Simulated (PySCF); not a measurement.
# How well do the runs reproduce experiment for C3H8O?

**What was measured.**

From NIST CCCBDB Release 22 (SRD 101), experimental polarizabilities, for the gas: mean polarisability 6.67 Å³.

Abu-samha, Wang, Carroll, Saethre, Boerve, Phys. Chem. Chem. Phys. 2026 (oxygen 1s photoelectron spectroscopy of gaseous alcohols) lists, for the gas: O 1s binding energy of O4 538.619 eV; C 1s binding energy of C3 292.127 eV.

The results are set against them at the end.

C3H8O.
SMILES with atom numbers: `[CH3:1][CH2:2][CH2:3][OH:4]` (hydrogens: H5, H6, H7 on C1; H8, H9 on C2; H10, H11 on C3; H12 on O4)

Structure used (PBE0-D3(BJ)/def2-TZVP), in Å, numbered top down from 1:
```
atom  x, y, z in Å
C1    -1.472    0.165    0.342
C2    -0.217    0.095   -0.511
C3     0.999   -0.323    0.291
O4     2.168   -0.447   -0.489
H5    -1.708   -0.810    0.776
H6    -1.352    0.873    1.166
H7    -2.336    0.484   -0.245
H8    -0.352   -0.613   -1.335
H9    -0.025    1.074   -0.967
H10    1.153    0.380    1.124
H11    0.832   -1.309    0.733
H12    2.348    0.403   -0.898
```

Runs made with PySCF (gas phase, on this PBE0-D3(BJ)/def2-TZVP geometry; non-relativistic but for the core-level run):

| level | job | basis functions |
| --- | --- | --- |
| CAM-B3LYP/aug-cc-pVTZ | 10 singlets by full TDDFT, 4 Tamm–Dancoff triplets, polarisability | 368 |
| PBE0/aug-cc-pVTZ | 10 singlets by full TDDFT, 4 Tamm–Dancoff triplets, polarisability, dynamic polarisability | 368 |
| wB97X-D/aug-cc-pVTZ | 10 singlets by full TDDFT, 4 Tamm–Dancoff triplets, polarisability, ΔSCF ions | 368 |
| delta-SCF UKS SCAN, pcX-3 on the ionised atom, pcseg-2 elsewhere, spin-free X2C | ΔSCF core ionisation, 4 holes | 286 |

**Comparison with experiment**

**Mean polarisability.** Measured: 6.67 Å³ (NIST CCCBDB Release 22 (SRD 101), experimental polarizabilities).

```tsv
level	computed (Å³)	computed − measured (Å³)	% (from the printed values)
CAM-B3LYP/aug-cc-pVTZ	6.70	+0.03	0
PBE0/aug-cc-pVTZ	6.75	+0.08	+1
wB97X-D/aug-cc-pVTZ	6.70	+0.03	0
```

All 3 levels lie above the measurement. The computed values are static and purely electronic, with core orbitals frozen in the response (1 au = 0.148185 Å³). The table of measured values doesn't say here whether a value is static or optical, or holds a vibrational part. The measurement averages over conformers, the calculation has one.

**Core binding energies.** Delta-SCF UKS SCAN, pcX-3 on the ionised atom, pcseg-2 elsewhere, spin-free X2C (PySCF).

```tsv
level and atom	computed (eV)	measured (eV)	computed − measured (eV)
O 1s, O4	538.60	538.619	-0.02
C 1s, C3	292.01	292.127	-0.12
```

Sources, in the order of the opening: Abu-samha, Wang, Carroll, Saethre, Boerve, Phys. Chem. Chem. Phys. 2026 (oxygen 1s photoelectron spectroscopy of gaseous alcohols). Against the first value of each row the mean signed difference is -0.07 eV and the largest in size -0.12 eV. The computed values are vertical, without vibrational structure; measured positions hang on the energy calibration. 

The geometry is computed, not the measured one. Where a level misses, the cause wasn't examined.

Timing: 4 timed runs behind this (inputs of 12 atoms) took 19 to 44 s of wall time each, on 2 threads of Intel Xeon 6975P-C. Of these: TDDFT PBE0/aug-cc-pVTZ, 19 s; TDDFT CAM-B3LYP/aug-cc-pVTZ, 23 s; TDDFT wB97X-D/aug-cc-pVTZ, 44 s. The times give a sense of scale, and aren't a controlled comparison. The hosts were shared, so the times are rough.
